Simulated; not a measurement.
# SiP+ (singlet): correlated methods under varied settings

Aim: run SiP+ (singlet) at one geometry under a spread of methods and options, and see what each costs and gives.

Method: the settings change from run to run; program: unnamed code, Gaussian basis.

8 further runs of the same task are left out: 2 that didn't finish, 6 set aside as unsound or not needed. Runs told in other sessions of the task aren't counted.

**1. The system**

The geometry is a PBE0/def2-TZVP stationary point (not a proven minimum).

2 atoms, charge 1, spin multiplicity 1.

Atoms are counted from 1 here; the program's logs count them from 0.

Bond lengths: Si1–P2 2.233 Å.

Coordinates:

```
Si    0.00000    0.00000    0.00000
P     0.00000    0.00000    2.23300
```

**2. MP2 on RHF/cc-pVTZ**

Contents of in.yaml:

```yaml
crystal:
  periodic: [false, false, false]
  atoms:
    - {symbol: Si, position_ang: [0.000000, 0.000000, 0.000000]}
    - {symbol: P, position_ang: [0.000000, 0.000000, 2.233000]}
basis:
  gaussian: {orbitals: cc-pVTZ}
total_charge: 1
magnetization: {spin_polarized: false}
correlation: {method: mp2, electrons: all}
output: {forces: true}
```

Started as:

```sh
> dft run in.yaml --threads 1 --pin off --events-out ev --progress --plain --max-ram 2393MiB
```

The program printed:

```text
Functional definition: HF
  name "HF"
  cite "Fock, Z. Phys. 61, 126 (1930) doi:10.1007/BF01340294"
  parent pbe
  exchange = exact_x
  correlation = 0
407 factors; integrals over basis functions are off by at most 9.4e-4 eV
mean field evaluation 1: about -17118.2039 eV, gradient 2.6e1 eV
mean field evaluation 2: about -17118.2116 eV, gradient 2.6e1 eV
mean field evaluation 4: about -17121.5561 eV, gradient 2.4e0 eV
mean field evaluation 8: about -17121.6129 eV, gradient 1.9e-1 eV
mean field evaluation 16: about -17123.4117 eV, gradient 9.1e0 eV
mean field evaluation 32: about -17121.6137 eV, gradient 1.0e-4 eV
mean field evaluation 64: about -17123.8560 eV, gradient 2.1e-6 eV
mean field -17123.85597664 eV, -629.2901001751 hartree, gradient 7.5e-7 eV, S^2 0.000000; 7 other end points of the search recorded, 0 dependent functions left out; unrestricted orbitals would lower it
mean field evaluation 96: about -17124.7435 eV, gradient 1.8e0 eV
unrestricted determinant -17125.08404483 eV, -629.3352308487 hartree, S^2 1.0391
reference -17123.85597664 eV, -629.2901001751 hartree; 14, 14 occupied and 54, 54 virtual orbitals, 407 factors
second order -7.54572871 eV of doubles, -0.00000000 eV of singles
the calculation of the forces begins
Total energy: -17131.40170535 eV, -629.5674005906 hartree
Atom 0 at     0.000000     0.000000     0.000000 Å, force    -0.000000    -0.000000     0.096872 eV/Å
Atom 1 at     0.000000     0.000000     2.233000 Å, force     0.000000     0.000000    -0.096872 eV/Å
Dipole moment:     0.000000    -0.000000    -0.241715 e Å
```

Run time: 1.2 s. Hardware: 1 thread of Intel Xeon 6975P-C, shared host.

**3. MP2 on RHF/cc-pVTZ**

Edit in.yaml of step 2 so:

```diff
@@ -10,2 +10 @@
 correlation: {method: mp2, electrons: all}
-output: {forces: true}
```

Same command.

The program printed:

```text
Functional definition: HF
  name "HF"
  cite "Fock, Z. Phys. 61, 126 (1930) doi:10.1007/BF01340294"
  parent pbe
  exchange = exact_x
  correlation = 0
407 factors; integrals over basis functions are off by at most 9.4e-4 eV
mean field evaluation 1: about -17118.2039 eV, gradient 2.6e1 eV
mean field evaluation 2: about -17118.2116 eV, gradient 2.6e1 eV
mean field evaluation 4: about -17121.5561 eV, gradient 2.4e0 eV
mean field evaluation 8: about -17121.6129 eV, gradient 1.9e-1 eV
mean field evaluation 16: about -17123.4117 eV, gradient 9.1e0 eV
mean field evaluation 32: about -17121.6137 eV, gradient 1.0e-4 eV
mean field evaluation 64: about -17123.8560 eV, gradient 2.1e-6 eV
mean field -17123.85597664 eV, -629.2901001751 hartree, gradient 7.5e-7 eV, S^2 0.000000; 7 other end points of the search recorded, 0 dependent functions left out; unrestricted orbitals would lower it
mean field evaluation 96: about -17124.7435 eV, gradient 1.8e0 eV
unrestricted determinant -17125.08404483 eV, -629.3352308487 hartree, S^2 1.0391
reference -17123.85597664 eV, -629.2901001751 hartree; 14, 14 occupied and 54, 54 virtual orbitals, 407 factors
second order -7.54572871 eV of doubles, -0.00000000 eV of singles
Total energy: -17131.40170535 eV, -629.5674005906 hartree
```

Wall time 0.93 s (1 thread of Intel Xeon 6975P-C, shared host).

**4. CCSD on RHF/6-31G***

Edit in.yaml of step 3 so:

```diff
@@ -6,5 +6,5 @@
 basis:
-  gaussian: {orbitals: cc-pVTZ}
+  gaussian: {orbitals: "6-31G*"}
 total_charge: 1
 magnetization: {spin_polarized: false}
-correlation: {method: mp2, electrons: all}
+correlation: {method: ccsd, electrons: outside_noble_gas}
```

Launched as before.

The program printed:

```text
Functional definition: HF
  name "HF"
  cite "Fock, Z. Phys. 61, 126 (1930) doi:10.1007/BF01340294"
  parent pbe
  exchange = exact_x
  correlation = 0
330 factors; integrals over basis functions are off by at most 1.1e-3 eV
mean field evaluation 1: about -17116.2945 eV, gradient 2.6e1 eV
mean field evaluation 2: about -17116.3036 eV, gradient 2.6e1 eV
mean field evaluation 4: about -17119.8011 eV, gradient 2.0e0 eV
mean field evaluation 8: about -17119.8434 eV, gradient 1.7e-1 eV
mean field evaluation 16: about -17121.8133 eV, gradient 6.6e0 eV
mean field evaluation 32: about -17119.8440 eV, gradient 5.8e-3 eV
mean field evaluation 64: about -17099.1640 eV, gradient 2.6e1 eV
mean field evaluation 96: about -17122.1516 eV, gradient 2.8e-3 eV
mean field evaluation 128: about -17122.1483 eV, gradient 7.4e-3 eV
mean field evaluation 160: about -17122.1483 eV, gradient 5.3e-3 eV
mean field evaluation 192: about -17119.8440 eV, gradient 7.8e-7 eV
mean field -17122.14830819 eV, -629.2273445170 hartree, gradient 2.2e-6 eV, S^2 0.000000; 9 other end points of the search recorded, 0 dependent functions left out; unrestricted orbitals would lower it
mean field evaluation 224: about -17123.2584 eV, gradient 3.7e-1 eV
determinant -17122.14830819 eV, -629.2273445170 hartree, with singles and doubles -17126.98792126 eV, -629.4051970170 hartree
determinant -17119.84404466 eV, -629.1426643943 hartree, with singles and doubles -17125.96782805 eV, -629.3677092830 hartree
mean field evaluation 256: about -17120.0318 eV, gradient 1.3e0 eV
mean field evaluation 288: about -17123.2708 eV, gradient 1.1e-3 eV
mean field evaluation 320: about -17122.9581 eV, gradient 5.7e-3 eV
mean field evaluation 352: about -17119.8360 eV, gradient 5.1e-1 eV
mean field evaluation 384: about -17123.2703 eV, gradient 2.9e-2 eV
mean field evaluation 416: about -17122.5558 eV, gradient 9.8e-1 eV
mean field evaluation 448: about -17120.4501 eV, gradient 1.3e1 eV
mean field evaluation 480: about -17122.2706 eV, gradient 4.5e0 eV
mean field evaluation 512: about -17121.9100 eV, gradient 2.6e0 eV
unrestricted determinant -17123.27076280 eV, -629.2685939631 hartree, S^2 1.0337
10 core orbitals not correlated: weight in the atoms' cores, before any rotation towards them, 1.000 or more for the frozen orbitals, at most 0.000 for the correlated occupied ones
reference -17122.14830819 eV, -629.2273445170 hartree; 4, 4 occupied and 24, 24 virtual orbitals, 330 factors
second order -3.77908446 eV of doubles, -0.00000000 eV of singles
cycle   1  -4.83964842 eV  change   -3.5e-5 eV  update   4.1e-3
cycle   2  -4.83936856 eV  change    2.8e-4 eV  update   3.4e-3
cycle   3  -4.83993426 eV  change   -5.7e-4 eV  update   2.0e-3
cycle   4  -4.84115441 eV  change   -1.2e-3 eV  update   1.1e-3
cycle   5  -4.84278425 eV  change   -1.6e-3 eV  update   3.9e-4
cycle   6  -4.84332224 eV  change   -5.4e-4 eV  update   2.3e-4
cycle   7  -4.84314323 eV  change    1.8e-4 eV  update   1.3e-4
cycle   8  -4.84304199 eV  change    1.0e-4 eV  update   6.3e-5
cycle   9  -4.84303162 eV  change    1.0e-5 eV  update   3.4e-5
cycle  10  -4.84304178 eV  change   -1.0e-5 eV  update   1.2e-5
cycle  11  -4.84304232 eV  change   -5.4e-7 eV  update   4.3e-6
WARN: the results are in doubt because among natural orbitals full CI differs from the method by -0.082 eV
Total energy: -17126.99135051 eV, -629.4053230397 hartree
In doubt: among natural orbitals full CI differs from the method by -0.082 eV
```

Run time: 1.7 s. Hardware: 1 thread of Intel Xeon 6975P-C, shared host.

From the report: correlation -4.8430 eV; T1 0.033; largest double amplitude 0.14. The program marks this result as in doubt; its last lines say why.

**5. HF/def2-SVP**

Contents of in.yaml:

```yaml
crystal:
  periodic: [false, false, false]
  atoms:
    - {symbol: Si, position_ang: [0.000000, 0.000000, 0.000000]}
    - {symbol: P, position_ang: [0.000000, 0.000000, 2.233000]}
basis:
  gaussian: {orbitals: def2-SVP}
total_charge: 1
magnetization: {spin_polarized: false}
hamiltonian: {xc: hf}
output: {orbitals: {seedname: orbitals}}
```

Launched as before.

The program printed:

```text
Functional definition: HF
  name "HF"
  cite "Fock, Z. Phys. 61, 126 (1930) doi:10.1007/BF01340294"
  parent pbe
  exchange = exact_x
  correlation = 0
324 factors; integrals over basis functions are off by at most 1.4e-3 eV
mean field evaluation 1: about -17111.9561 eV, gradient 2.5e1 eV
mean field evaluation 2: about -17111.9572 eV, gradient 2.5e1 eV
mean field evaluation 4: about -17115.3103 eV, gradient 2.1e0 eV
mean field evaluation 8: about -17115.3560 eV, gradient 1.7e-1 eV
mean field evaluation 16: about -17117.2657 eV, gradient 6.6e0 eV
mean field evaluation 32: about -17103.1301 eV, gradient 2.5e1 eV
mean field evaluation 64: about -17117.6070 eV, gradient 7.4e-6 eV
mean field -17117.60703738 eV, -629.0604558931 hartree, gradient 5.2e-6 eV, S^2 0.000000; 3 other end points of the search recorded, 0 dependent functions left out
reference -17117.60703738 eV, -629.0604558931 hartree; 14, 14 occupied and 22, 22 virtual orbitals, 324 factors
Total energy: -17117.60703738 eV, -629.0604558931 hartree
```

It took 0.18 s on 1 thread of Intel Xeon 6975P-C, shared host.

**6. BCCD on UHF/6-31G**

Contents of in.yaml:

```yaml
crystal:
  periodic: [false, false, false]
  atoms:
    - {symbol: Si, position_ang: [0.000000, 0.000000, 0.000000]}
    - {symbol: P, position_ang: [0.000000, 0.000000, 2.233000]}
basis:
  gaussian: {orbitals: 6-31G}
total_charge: 1
magnetization: {spin_polarized: true, initial_magnetization: 0}
correlation: {method: bccd, electrons: all}
accuracy: high
```

Same command.

The program printed:

```text
Functional definition: HF
  name "HF"
  cite "Fock, Z. Phys. 61, 126 (1930) doi:10.1007/BF01340294"
  parent pbe
  exchange = exact_x
  correlation = 0
499 factors; integrals over basis functions are off by at most 3.6e-9 eV
mean field evaluation 1: about -17115.3552 eV, gradient 1.9e1 eV
mean field evaluation 2: about -17115.3594 eV, gradient 1.9e1 eV
mean field evaluation 4: about -17119.0836 eV, gradient 1.5e0 eV
mean field evaluation 8: about -17119.1232 eV, gradient 2.0e-4 eV
mean field evaluation 16: about -17119.1236 eV, gradient 5.9e-5 eV
mean field evaluation 32: about -17120.6011 eV, gradient 2.7e0 eV
mean field evaluation 64: about -17120.8887 eV, gradient 7.9e-2 eV
mean field evaluation 96: about -17115.3552 eV, gradient 1.9e1 eV
mean field evaluation 128: about -17121.8887 eV, gradient 5.0e-2 eV
mean field evaluation 160: about -17120.3246 eV, gradient 2.4e-4 eV
mean field evaluation 192: about -17121.8887 eV, gradient 4.3e-2 eV
mean field evaluation 224: about -17120.9421 eV, gradient 2.3e-8 eV
mean field evaluation 256: about -17121.1769 eV, gradient 1.8e0 eV
mean field evaluation 288: about -17121.8568 eV, gradient 5.8e-1 eV
mean field evaluation 320: about -17118.8732 eV, gradient 6.1e-1 eV
mean field evaluation 352: about -17120.9421 eV, gradient 2.7e-6 eV
mean field evaluation 384: about -17121.4631 eV, gradient 3.7e-1 eV
mean field evaluation 416: about -17120.2450 eV, gradient 8.7e0 eV
mean field evaluation 448: about -17121.9656 eV, gradient 1.2e-2 eV
mean field evaluation 480: about -17121.8888 eV, gradient 6.5e-3 eV
mean field evaluation 512: about -17121.9656 eV, gradient 9.7e-3 eV
mean field evaluation 544: about -17120.9285 eV, gradient 1.3e-1 eV
mean field evaluation 576: about -17120.9413 eV, gradient 1.2e-1 eV
mean field evaluation 608: about -17121.4720 eV, gradient 2.1e-1 eV
mean field evaluation 640: about -17120.4298 eV, gradient 2.1e0 eV
mean field evaluation 672: about -17120.2346 eV, gradient 1.7e0 eV
mean field evaluation 704: about -17120.3256 eV, gradient 2.4e-2 eV
mean field evaluation 736: about -17121.4982 eV, gradient 1.6e-3 eV
mean field evaluation 768: about -17121.8744 eV, gradient 2.8e-1 eV
mean field evaluation 800: about -17121.3027 eV, gradient 9.9e-1 eV
mean field evaluation 832: about -17120.9416 eV, gradient 1.5e-2 eV
mean field evaluation 864: about -17114.4598 eV, gradient 8.0e0 eV
mean field evaluation 896: about -17118.8752 eV, gradient 6.0e-4 eV
mean field evaluation 928: about -17121.8888 eV, gradient 1.4e-3 eV
mean field evaluation 960: about -17120.3246 eV, gradient 3.3e-4 eV
mean field evaluation 992: about -17121.3283 eV, gradient 6.7e-1 eV
mean field evaluation 1024: about -17121.9628 eV, gradient 1.8e-1 eV
mean field evaluation 1056: about -17120.9693 eV, gradient 3.1e0 eV
mean field evaluation 1088: about -17120.3638 eV, gradient 3.2e0 eV
mean field evaluation 1120: about -17120.4599 eV, gradient 3.9e0 eV
mean field evaluation 1152: about -17118.3025 eV, gradient 1.3e-2 eV
mean field evaluation 1184: about -17119.1236 eV, gradient 3.6e-8 eV
mean field evaluation 1216: about -17120.9424 eV, gradient 5.2e-2 eV
mean field evaluation 1248: about -17118.3078 eV, gradient 2.6e-4 eV
mean field evaluation 1280: about -17118.8752 eV, gradient 1.8e-3 eV
mean field evaluation 1312: about -17117.5663 eV, gradient 4.8e-1 eV
mean field evaluation 1344: about -17116.0659 eV, gradient 4.1e-1 eV
mean field evaluation 1376: about -17121.9434 eV, gradient 5.5e-1 eV
mean field evaluation 1408: about -17115.6140 eV, gradient 4.8e0 eV
mean field evaluation 1440: about -17121.4748 eV, gradient 1.1e-1 eV
mean field evaluation 1472: about -17120.9405 eV, gradient 2.1e-1 eV
mean field evaluation 1504: about -17118.8752 eV, gradient 1.7e-3 eV
mean field evaluation 1536: about -17119.3179 eV, gradient 1.7e-4 eV
mean field evaluation 1568: about -17120.0239 eV, gradient 4.7e0 eV
mean field evaluation 1600: about -17121.8888 eV, gradient 1.1e-2 eV
mean field evaluation 1632: about -17121.8903 eV, gradient 3.5e-2 eV
mean field evaluation 1664: about -17121.3054 eV, gradient 7.3e-1 eV
mean field evaluation 1696: about -17121.8888 eV, gradient 2.1e-2 eV
mean field evaluation 1728: about -17121.4741 eV, gradient 9.1e-4 eV
mean field evaluation 1760: about -17120.9304 eV, gradient 1.2e-1 eV
mean field evaluation 1792: about -17121.3211 eV, gradient 8.1e-4 eV
mean field evaluation 1824: about -17120.9005 eV, gradient 3.3e-1 eV
mean field evaluation 1856: about -17120.9393 eV, gradient 5.2e-2 eV
mean field evaluation 1888: about -17120.2940 eV, gradient 1.2e0 eV
mean field evaluation 1920: about -17121.7180 eV, gradient 1.8e0 eV
mean field evaluation 1952: about -17119.6925 eV, gradient 1.2e0 eV
mean field evaluation 1984: about -17117.3133 eV, gradient 9.4e0 eV
mean field evaluation 2016: about -17119.2989 eV, gradient 5.6e-1 eV
mean field evaluation 2048: about -17118.8750 eV, gradient 6.2e-2 eV
mean field evaluation 2080: about -17118.8752 eV, gradient 1.0e-3 eV
mean field evaluation 2112: about -17118.2520 eV, gradient 6.5e-1 eV
mean field evaluation 2144: about -17117.5586 eV, gradient 4.8e-4 eV
mean field evaluation 2176: about -17121.3194 eV, gradient 1.9e-1 eV
mean field evaluation 2208: about -17120.3246 eV, gradient 5.9e-4 eV
mean field evaluation 2240: about -17119.1247 eV, gradient 8.4e0 eV
mean field evaluation 2272: about -17118.8797 eV, gradient 1.4e-1 eV
mean field evaluation 2304: about -17117.8306 eV, gradient 9.1e0 eV
mean field evaluation 2336: about -17117.5603 eV, gradient 1.7e-2 eV
mean field evaluation 2368: about -17121.3159 eV, gradient 5.0e-1 eV
mean field evaluation 2400: about -17121.8888 eV, gradient 2.4e-2 eV
mean field evaluation 2432: about -17121.3211 eV, gradient 1.6e-3 eV
mean field evaluation 2464: about -17121.7911 eV, gradient 1.5e0 eV
mean field evaluation 2496: about -17121.3013 eV, gradient 4.0e-1 eV
mean field evaluation 2528: about -17120.9421 eV, gradient 3.0e-2 eV
mean field evaluation 2560: about -17120.9421 eV, gradient 3.9e-3 eV
mean field evaluation 2592: about -17120.3147 eV, gradient 6.2e-2 eV
mean field -17121.96564417 eV, -629.2206317381 hartree, gradient 2.8e-8 eV, S^2 1.740473; 30 other end points of the search recorded, 0 dependent functions left out
determinant -17121.96564417 eV, -629.2206317381 hartree, with singles and doubles -17124.50332273 eV, -629.3138897053 hartree
determinant -17121.89194395 eV, -629.2179233049 hartree, with singles and doubles -17124.53305267 eV, -629.3149822601 hartree
determinant -17121.88878280 eV, -629.2178071349 hartree, with singles and doubles -17124.53778289 eV, -629.3151560925 hartree
determinant -17121.59026746 eV, -629.2068368983 hartree, with singles and doubles -17124.51754310 eV, -629.3144122940 hartree
determinant -17121.49817517 eV, -629.2034525693 hartree, with singles and doubles -17124.39024568 eV, -629.3097342003 hartree
determinant -17121.47406600 eV, -629.2025665737 hartree, with singles and doubles -17124.49323057 eV, -629.3135188252 hartree
determinant -17120.94214471 eV, -629.1830188267 hartree, with singles and doubles -17123.92583032 eV, -629.2926672505 hartree
determinant -17120.88910915 eV, -629.1810698057 hartree, with singles and doubles -17123.35886989 eV, -629.2718318390 hartree
determinant -17120.32462114 eV, -629.1603252540 hartree, with singles and doubles -17122.38612799 eV, -629.2360842333 hartree
determinant -17119.31788865 eV, -629.1233285173 hartree, with singles and doubles -17123.68066533 eV, -629.2836576031 hartree
determinant -17119.12357941 eV, -629.1161877846 hartree, with singles and doubles -17123.57513989 eV, -629.2797796147 hartree
determinant -17118.87515315 eV, -629.1070582879 hartree, with singles and doubles -17121.00261271 eV, -629.1852409846 hartree
determinant -17121.96564417 eV, -629.2206317381 hartree, with singles and doubles -17124.54724653 eV, -629.3155038748 hartree
determinant -17121.89194395 eV, -629.2179233049 hartree, with singles and doubles -17124.60566597 eV, -629.3176507498 hartree
determinant -17121.88878280 eV, -629.2178071349 hartree, with singles and doubles -17124.60643872 eV, -629.3176791477 hartree
determinant -17121.59026746 eV, -629.2068368983 hartree, with singles and doubles -17124.56176956 eV, -629.3160375863 hartree
determinant -17121.49817517 eV, -629.2034525693 hartree, with singles and doubles -17124.44631589 eV, -629.3117947424 hartree
determinant -17121.47406600 eV, -629.2025665737 hartree, with singles and doubles -17124.55363386 eV, -629.3157386050 hartree
reference -17121.88878280 eV, -629.2178071349 hartree; 14, 14 occupied and 12, 12 virtual orbitals, 499 factors
second order -1.96217712 eV of doubles, -0.00000000 eV of singles
cycle   1  -2.70821675 eV  change    9.4e-3 eV  update   1.7e-2
cycle   2  -2.70217637 eV  change    6.0e-3 eV  update   4.3e-3
cycle   3  -2.70076697 eV  change    1.4e-3 eV  update   2.2e-3
cycle   4  -2.69910730 eV  change    1.7e-3 eV  update   1.4e-3
cycle   5  -2.69804069 eV  change    1.1e-3 eV  update   9.0e-4
cycle   6  -2.69728107 eV  change    7.6e-4 eV  update   5.4e-4
cycle   7  -2.69623518 eV  change    1.0e-3 eV  update   4.4e-4
cycle   8  -2.69483824 eV  change    1.4e-3 eV  update   3.2e-4
cycle   9  -2.69443279 eV  change    4.1e-4 eV  update   1.2e-4
cycle  10  -2.69441406 eV  change    1.9e-5 eV  update   3.3e-5
cycle  11  -2.69440988 eV  change    4.2e-6 eV  update   1.3e-5
cycle  12  -2.69440742 eV  change    2.5e-6 eV  update   5.2e-6
cycle  13  -2.69440688 eV  change    5.3e-7 eV  update   1.8e-6
cycle  14  -2.69440715 eV  change   -2.7e-7 eV  update   6.7e-7
cycle  15  -2.69440726 eV  change   -1.0e-7 eV  update   3.2e-7
cycle  16  -2.69440730 eV  change   -4.2e-8 eV  update   1.4e-7
cycle  17  -2.69440729 eV  change    8.2e-9 eV  update   7.9e-8
cycle  18  -2.69440721 eV  change    7.7e-8 eV  update   5.1e-8
cycle  19  -2.69440657 eV  change    6.4e-7 eV  update   2.8e-7
cycle  20  -2.69440673 eV  change   -1.6e-7 eV  update   2.0e-7
cycle  21  -2.69440697 eV  change   -2.4e-7 eV  update   1.4e-7
cycle  22  -2.69440723 eV  change   -2.6e-7 eV  update   7.4e-8
cycle  23  -2.69440734 eV  change   -1.1e-7 eV  update   3.4e-8
cycle  24  -2.69440738 eV  change   -3.7e-8 eV  update   1.5e-8
cycle  25  -2.69440740 eV  change   -1.8e-8 eV  update   7.0e-9
cycle  26  -2.69440741 eV  change   -8.2e-9 eV  update   3.4e-9
cycle  27  -2.69440741 eV  change   -2.2e-9 eV  update   1.3e-9
WARN: the results are in doubt because among natural orbitals full CI differs from the method by +0.489 eV
Total energy: -17124.58319021 eV, -629.3168247808 hartree
In doubt: among natural orbitals full CI differs from the method by +0.489 eV
```

It took 9.5 s on 1 thread of Intel Xeon 6975P-C, shared host.

From the report: ⟨S²⟩ of the determinant 1.000 (pure singlet: 0.00); correlation -2.6944 eV; largest double amplitude 0.32. The determinant of BCCD (⟨S²⟩ 1.00) is far from a pure spin state, so its energy mixes those of several spin states; that is harmless only where they are near-degenerate. Mind the lines of doubt at the end of the log.

(Part 1 of 2 ends here.)
